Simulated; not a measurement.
With LDA in a plane-wave PAW code, Li$_{2}$Se in the anti-fluorite structure (Fm-3m) relaxes to a = 5.849 Å. Li has 4 nearest neighbours from 2.53 Å (tetrahedral); Se has 8 nearest neighbours from 2.53 Å (cubic). Against the elements it lies at -1.31 eV/atom, with no fitted shifts.

It is gapped at this level: 2.74 eV (indirect). The valence maximum lies at Γ and the conduction minimum at X (3 equivalent valleys). Electrons at the band edge weigh 0.30, 0.30, 0.61 mₑ (principal values).

The bulk modulus is 38.5 GPa.

Measured, for comparison: a (Å) 6.002 [temperature not stated; as given in Syrotyuk, Shved, Condensed Matter Physics (2015), arXiv:1510.06546] against 5.849; ΔH_f (eV/atom) -1.45 [room temperature; 298 K; as given in Yubo Zhang, Daniil A. Kitchaev, Julia Yang et al., npj Computational Materials (2018), doi:10.1038/s41524-018-0065-z] against -1.31. The calculation is for a static lattice.

The cell was relaxed with LDA under the symmetry of its start. The references are the lowest solids computed at this level, not always the standard phases. Spin–orbit coupling is left out wherever it is not named.

Potentials: the later of the program's two PAW sets.
